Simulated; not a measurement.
CdO:
```
CELL_PARAMETERS angstrom
      0.00000     2.34539     2.34539
      2.34539     0.00000     2.34539
      2.34539     2.34539     0.00000
ATOMIC_POSITIONS crystal
  Cd 0.00000 0.00000 0.00000
  O  0.50000 0.50000 0.50000
```

Relaxed with PBEsol. Special points in fractions of this cell's reciprocal vectors: Γ (0.000, 0.000, 0.000); X (0.500, 0.000, 0.500); U (0.625, 0.250, 0.625); K (0.375, 0.375, 0.750); L (0.500, 0.500, 0.500); W (0.500, 0.250, 0.750).

Q: List the band energies nearest the Fermi level at these points for PBEsol (plane waves, PAW).

A: In eV from the Fermi level; about four levels below and three above (degenerate sets whole), none deeper than 8.9 eV; … stands for higher levels left out; points with the same levels are listed once.

```csv
k,below,above
Γ,-1.46 -1.46 -1.46 -0.55,…
X,-5.68 -4.49 -2.44 -2.44,3.77 …
U,-5.98 -3.51 -2.98 -1.34,5.33 …
L,-6.14 -6.14 -3.88 -0.04 -0.04,4.24 …
W,-5.78 -3.11 -3.11 -1.96,5.92 …
```

Space group Fm-3m (rock salt). The cell was relaxed with PBEsol under the symmetry of its start. The measured gap is 0.84 eV (lower of two indirect gaps; 0 K or low temperature; 100 K; as given in E. Menéndez-Proupin, G. Gutiérrez, E. Palmero et al., Physical Review B (2004), arXiv:cond-mat/0405700), which this level misses. Scalar-relativistic: spin–orbit coupling is off unless named, which matters more the heavier the elements.

Potentials: the earlier of the program's two PAW sets. The files were generated under PBE; for other functionals the program regenerates the frozen cores, and for LDA and PBEsol the local potential too.
